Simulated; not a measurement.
# AlBH2 (singlet): wave-function methods side by side at distance B1–H3 = 4.124 Å, cc-pVDZ, part 2 of 2

Gaussian basis; cc-pVDZ, core rule «outside noble gas», up to 6 orbitals frozen. Earlier steps stand in the parts before.

### 8 CCSDT(Q) on UHF

in.yaml

```yaml
crystal:
  periodic: [false, false, false]
  atoms:
    - {symbol: B, position_ang: [0.000000, -0.061569, 1.443944]}
    - {symbol: Al, position_ang: [0.000000, -0.061569, -0.796507]}
    - {symbol: H, position_ang: [0.000000, 3.375085, 3.723589]}
    - {symbol: H, position_ang: [0.000000, -1.066549, 2.110580]}
basis:
  gaussian: {orbitals: cc-pVDZ}
magnetization: {spin_polarized: true, initial_magnetization: 0}
correlation: {method: ccsdt_q, electrons: outside_noble_gas}
```

Command:

```console
> dft run in.yaml --threads 1 --pin off --events-out ev --progress --plain --max-ram 2393MiB
```

Log, cut to the lines that bear on the results:

```text
Functional definition: HF
  name "HF"
  cite "Fock, Z. Phys. 61, 126 (1930) doi:10.1007/BF01340294"
  parent pbe
[...]
745 factors; integrals over basis functions are off by at most 1.7e-7 eV
[...]
mean field -7280.76389662 eV, -267.5631381216 hartree, gradient 6.4e-6 eV, S^2 1.444222; 34 other end points of the search recorded, 0 dependent functions left out
determinant -7280.76389662 eV, -267.5631381216 hartree, with singles and doubles -7284.32328636 eV, -267.6939432821 hartree
determinant -7280.74212954 eV, -267.5623381962 hartree, with singles and doubles -7284.36845517 eV, -267.6956032053 hartree
determinant -7280.50976770 eV, -267.5537990561 hartree, with singles and doubles -7284.15368332 eV, -267.6877104852 hartree
determinant -7280.29741969 eV, -267.5459954106 hartree, with singles and doubles -7284.14210751 eV, -267.6872850823 hartree
[...]
determinant -7280.50976770 eV, -267.5537990561 hartree, with singles and doubles -7284.19856924 eV, -267.6893600124 hartree
determinant -7280.29741969 eV, -267.5459954106 hartree, with singles and doubles -7284.19629040 eV, -267.6892762667 hartree
determinant -7280.26793921 eV, -267.5449120231 hartree, with singles and doubles -7284.22188543 eV, -267.6902168667 hartree
6 core orbitals not correlated: weight in the atoms' cores, before any rotation towards them, 1.000 or more for the frozen orbitals, at most 0.000 for the correlated occupied ones
reference -7280.74212954 eV, -267.5623381962 hartree; 4, 4 occupied and 32, 32 virtual orbitals, 745 factors
second order -2.57014404 eV of doubles, -0.00000000 eV of singles
cycle   1  -3.17273131 eV  change   -6.0e-1 eV  update   8.8e-2
[...]
cycle  50  -3.77999142 eV  change   -1.2e-7 eV  update   5.2e-7
perturbative correction -0.00698447 eV, -0.0002566747 hartree
Total energy: -7284.52910543 eV, -267.7015069934 hartree
```

Wall time 38 s (1 thread of Arm Neoverse V1, shared host).

From the report: ⟨S²⟩ of the determinant 1.263 (pure singlet: 0.00); correlation -3.7870 eV; T1 0.062; largest double amplitude 0.13. The determinant is far from a pure spin state, so its energy mixes those of several spin states (harmless only where they are near-degenerate, as at dissociation).

### 9 CASSCF and MRCISD+Q, 2 electrons in 2 orbitals

in.yaml: that of step 8 with these lines changed.

```diff
@@ -9,3 +9,2 @@
   gaussian: {orbitals: cc-pVDZ}
-magnetization: {spin_polarized: true, initial_magnetization: 0}
-correlation: {method: ccsdt_q, electrons: outside_noble_gas}
+correlation: {method: fic_mrcisd_q, electrons: outside_noble_gas, active_space: {window: {electrons: 2, orbitals: 2}}}
```

The command is unchanged.

Log, cut to the lines that bear on the results:

```text
Functional definition: HF
  name "HF"
  cite "Fock, Z. Phys. 61, 126 (1930) doi:10.1007/BF01340294"
  parent pbe
[...]
402 factors; integrals over basis functions are off by at most 6.4e-4 eV
[...]
mean field -7277.07412761 eV, -267.4275416116 hartree, gradient 1.1e-6 eV, S^2 0.000000; 6 other end points of the search recorded, 0 dependent functions left out; unrestricted orbitals would lower it
reference -7277.07412761 eV, -267.4275416116 hartree; 10, 10 occupied and 32, 32 virtual orbitals, 402 factors
state -7280.53575546 eV, -267.5547540886 hartree
contracted CI cycle   1: correlation 0.00000000 eV, 0.0000000000 hartree, residual 1.22e1 eV
contracted CI cycle   2: correlation -3.40861812 eV, -0.1252644056 hartree, residual 1.89e0 eV
contracted CI cycle   3: correlation -3.52232304 eV, -0.1294429844 hartree, residual 6.75e-1 eV
contracted CI cycle   4: correlation -3.53785962 eV, -0.1300139430 hartree, residual 2.76e-1 eV
contracted CI cycle   5: correlation -3.54097164 eV, -0.1301283076 hartree, residual 1.30e-1 eV
contracted CI cycle   6: correlation -3.54175092 eV, -0.1301569458 hartree, residual 6.78e-2 eV
contracted CI cycle   7: correlation -3.54191621 eV, -0.1301630198 hartree, residual 3.05e-2 eV
contracted CI cycle   8: correlation -3.54194351 eV, -0.1301640230 hartree, residual 1.17e-2 eV
contracted CI cycle   9: correlation -3.54194788 eV, -0.1301641838 hartree, residual 4.15e-3 eV
contracted CI cycle  10: correlation -3.54194855 eV, -0.1301642084 hartree, residual 1.88e-3 eV
contracted CI cycle  11: correlation -3.54194868 eV, -0.1301642133 hartree, residual 9.38e-4 eV
state -7280.53575546 eV, -267.5547540886 hartree; corrected -7284.51943251 eV, -267.7011515200 hartree
Total energy: -7284.51943251 eV, -267.7011515200 hartree
```

It took 1.2 s on 1 thread of Arm Neoverse V1, shared host.

From the report: 4 determinants; active occupations 1.13, 0.87.

### 10 CASSCF and NEVPT2, 2 electrons in 2 orbitals

in.yaml: that of step 9 with these lines changed.

```diff
@@ -9,2 +9,2 @@
   gaussian: {orbitals: cc-pVDZ}
-correlation: {method: fic_mrcisd_q, electrons: outside_noble_gas, active_space: {window: {electrons: 2, orbitals: 2}}}
+correlation: {method: sc_nevpt2, electrons: outside_noble_gas, active_space: {window: {electrons: 2, orbitals: 2}}}
```

Same command.

Log:

```text
Functional definition: HF
  name "HF"
  cite "Fock, Z. Phys. 61, 126 (1930) doi:10.1007/BF01340294"
  parent pbe
  exchange = exact_x
  correlation = 0
402 factors; integrals over basis functions are off by at most 6.4e-4 eV
mean field evaluation 1: about -7273.9909 eV, gradient 1.5e1 eV
mean field evaluation 2: about -7273.9913 eV, gradient 1.5e1 eV
mean field evaluation 4: about -7275.4964 eV, gradient 1.0e1 eV
mean field evaluation 8: about -7277.0729 eV, gradient 3.1e-1 eV
mean field evaluation 16: about -7264.5389 eV, gradient 9.8e0 eV
mean field evaluation 32: about -7277.0671 eV, gradient 7.7e-1 eV
mean field evaluation 64: about -7276.9899 eV, gradient 2.1e0 eV
mean field -7277.07412761 eV, -267.4275416116 hartree, gradient 1.1e-6 eV, S^2 0.000000; 6 other end points of the search recorded, 0 dependent functions left out; unrestricted orbitals would lower it
reference -7277.07412761 eV, -267.4275416116 hartree; 10, 10 occupied and 32, 32 virtual orbitals, 402 factors
state -7280.53575546 eV, -267.5547540886 hartree
state -7280.53575546 eV, -267.5547540886 hartree; corrected -7283.37891965 eV, -267.6592384458 hartree
Total energy: -7283.37891965 eV, -267.6592384458 hartree
```

It took 0.91 s on 1 thread of Arm Neoverse V1, shared host.

From the report: 4 determinants; active occupations 1.13, 0.87.

### 11 CASSCF and MRCISD+Q, 8 electrons in 10 orbitals

in.yaml: that of step 10 with these lines changed.

```diff
@@ -9,2 +9,2 @@
   gaussian: {orbitals: cc-pVDZ}
-correlation: {method: sc_nevpt2, electrons: outside_noble_gas, active_space: {window: {electrons: 2, orbitals: 2}}}
+correlation: {method: fic_mrcisd_q, electrons: outside_noble_gas, active_space: {window: {electrons: 8, orbitals: 10}, shells: [{species: Al, l: s, shell: 3}, {species: Al, l: p, shell: 3}, {species: B, l: s, shell: 2}, {species: B, l: p, shell: 2}, {species: H, l: s, shell: 1}]}}
```

The command is unchanged.

Log, cut to the lines that bear on the results:

```text
Functional definition: HF
  name "HF"
  cite "Fock, Z. Phys. 61, 126 (1930) doi:10.1007/BF01340294"
  parent pbe
[...]
745 factors; integrals over basis functions are off by at most 1.7e-7 eV
[...]
mean field -7277.07413877 eV, -267.4275420219 hartree, gradient 1.1e-6 eV, S^2 0.000000; 6 other end points of the search recorded, 0 dependent functions left out; unrestricted orbitals would lower it
reference -7277.07413877 eV, -267.4275420219 hartree; 10, 10 occupied and 32, 32 virtual orbitals, 745 factors
state -7282.54188708 eV, -267.6284780660 hartree
contracted CI cycle   1: correlation 0.00000000 eV, 0.0000000000 hartree, residual 9.31e0 eV
contracted CI cycle   2: correlation -1.77616830 eV, -0.0652729810 hartree, residual 2.18e0 eV
contracted CI cycle   3: correlation -1.87073846 eV, -0.0687483702 hartree, residual 4.93e-1 eV
contracted CI cycle   4: correlation -1.87539444 eV, -0.0689194745 hartree, residual 1.23e-1 eV
contracted CI cycle   5: correlation -1.87568462 eV, -0.0689301384 hartree, residual 3.07e-2 eV
contracted CI cycle   6: correlation -1.87570344 eV, -0.0689308301 hartree, residual 7.91e-3 eV
contracted CI cycle   7: correlation -1.87570469 eV, -0.0689308759 hartree, residual 2.10e-3 eV
contracted CI cycle   8: correlation -1.87570478 eV, -0.0689308791 hartree, residual 6.17e-4 eV
state -7282.54188708 eV, -267.6284780660 hartree; corrected -7284.51197869 eV, -267.7008775974 hartree
Total energy: -7284.51197869 eV, -267.7008775974 hartree
Checks for a lower state left out: starts, orbital_swaps
```

It took 9.5 s on 1 thread of Arm Neoverse V1, shared host; peak memory 0.54 GiB.

From the report: 22,148 determinants; active occupations 1.98, 1.95, 1.86, 1.12, 0.88, 0.07, 0.07, 0.03, 0.02, 0.02.

### 12 CASSCF and NEVPT2, 8 electrons in 10 orbitals

in.yaml

```yaml
crystal:
  periodic: [false, false, false]
  atoms:
    - {symbol: B, position_ang: [0.000000, -0.061569, 1.443944]}
    - {symbol: Al, position_ang: [0.000000, -0.061569, -0.796507]}
    - {symbol: H, position_ang: [0.000000, 3.375085, 3.723589]}
    - {symbol: H, position_ang: [0.000000, -1.066549, 2.110580]}
basis:
  gaussian: {orbitals: cc-pVDZ}
correlation: {method: sc_nevpt2, electrons: outside_noble_gas, active_space: {window: {electrons: 8, orbitals: 10}, shells: [{species: Al, l: s, shell: 3}, {species: Al, l: p, shell: 3}, {species: B, l: s, shell: 2}, {species: B, l: p, shell: 2}, {species: H, l: s, shell: 1}]}}
```

Same command.

Log, cut to the lines that bear on the results:

```text
Functional definition: HF
  name "HF"
  cite "Fock, Z. Phys. 61, 126 (1930) doi:10.1007/BF01340294"
  parent pbe
[...]
745 factors; integrals over basis functions are off by at most 1.7e-7 eV
[...]
mean field -7277.07413877 eV, -267.4275420219 hartree, gradient 1.1e-6 eV, S^2 0.000000; 6 other end points of the search recorded, 0 dependent functions left out; unrestricted orbitals would lower it
reference -7277.07413877 eV, -267.4275420219 hartree; 10, 10 occupied and 32, 32 virtual orbitals, 745 factors
state -7282.54188708 eV, -267.6284780660 hartree
state -7282.54188708 eV, -267.6284780660 hartree; corrected -7283.92474688 eV, -267.6792972265 hartree
Total energy: -7283.92474688 eV, -267.6792972265 hartree
Checks for a lower state left out: starts, orbital_swaps
```

Wall time 5.5 s (1 thread of Arm Neoverse V1, shared host).

From the report: 22,148 determinants; active occupations 1.98, 1.95, 1.86, 1.12, 0.88, 0.07, 0.07, 0.03, 0.02, 0.02.

### 13 How many determinants matter

Natural occupations of the CASSCF valence state about the gap (report; correlated orbitals 1 to 10): 1.979, 1.946, 1.861, 1.120, 0.876, 0.075, 0.069, 0.033, 0.021, 0.020. The count of effectively unpaired electrons, Σ n²(2 − n)², is 2.07; a single determinant of this spin has 0.

### 14 The ladder

No level here is safe as a reference; RCCSDT(Q) serves as a yardstick only. Rows without a time come out of other runs: HF, MP2 and CCSD of CCSD(T), CCSDT of CCSDT(Q), CASSCF and MRCISD of the multireference runs.

Differences are taken before rounding.

| method | energy from the lowest RHF (meV) | from RCCSDT(Q) (meV) | time |
| --- | --- | --- | --- |
| RHF | 0.0 | +7489.3 |  |
| UHF | -3689.8 | +3799.6 | 2 s |
| RMP2 | -4641.2 | +2848.1 |  |
| UMP2 | -6238.1 | +1251.2 |  |
| CISD | -5581.4 | +1908.0 | 0.82 s |
| RCCSD | -6866.4 | +622.9 |  |
| UCCSD | -7298.3 | +191.0 |  |
| RCCSD(T) | -8054.2 | -564.9 | 2.8 s |
| UCCSD(T) | -7405.9 | +83.4 | 16 s |
| BCCD(T) | -7613.6 | -124.3 | 3.1 s |
| RCCSDT | -7453.0 | +36.3 |  |
| UCCSDT | -7448.0 | +41.3 |  |
| RCCSDT(Q) | -7489.3 | 0 | 9.5 s |
| UCCSDT(Q) | -7455.0 | +34.4 | 38 s |
| CASSCF pair | -3461.6 | +4027.7 |  |
| NEVPT2 pair | -6304.8 | +1184.5 | 0.91 s |
| MRCISD pair | -7003.6 | +485.8 |  |
| MRCISD+Q pair | -7445.3 | +44.0 | 1.2 s |
| CASSCF valence | -5467.8 | +2021.6 |  |
| NEVPT2 valence | -6850.6 | +638.7 | 5.5 s |
| MRCISD valence | -7343.5 | +145.9 |  |
| MRCISD+Q valence | -7437.9 | +51.5 | 9.5 s |

Among the levels timed on like hardware and quicker than the yardstick, those that no quicker one beats, quickest first: CISD (0.82 s, +1908.0 meV); NEVPT2 pair (0.91 s, +1184.5 meV); MRCISD+Q pair (1.2 s, +44.0 meV).

The program flags RCCSD(T), BCCD(T), RCCSDT(Q) as in doubt (see the logs), so the zero of the table is itself unsure.

### 15 Outcome

What follows sums up all 2 parts.

```
                      quantity        value
RCCSDT(Q) below the RHF energy   -7.4893 eV
           RMP2 from RCCSDT(Q)  +2848.1 meV
           UMP2 from RCCSDT(Q)  +1251.2 meV
          RCCSD from RCCSDT(Q)   +622.9 meV
       RCCSD(T) from RCCSDT(Q)   -564.9 meV
       UCCSD(T) from RCCSDT(Q)    +83.4 meV
      UCCSDT(Q) from RCCSDT(Q)    +34.4 meV
    NEVPT2 pair from RCCSDT(Q)  +1184.5 meV
  MRCISD+Q pair from RCCSDT(Q)    +44.0 meV
 NEVPT2 valence from RCCSDT(Q)   +638.7 meV
                 T1 diagnostic        0.143
effectively unpaired electrons         2.07
```

RCCSD(T) lands -564.9 meV from the yardstick (7.5 % of the correlation energy). CCSD(T) misses by -564.9 meV on the restricted determinant and by +83.4 meV on the unrestricted one; the two need not hold the same state or core. With 2.1 effectively unpaired electrons against 0 the state is strongly multireference. Coupled cluster took another determinant than the lowest Hartree-Fock one. Warnings: restricted reference is unstable; spin contamination; coupled cluster took another determinant than the lowest; large T1 diagnostic.
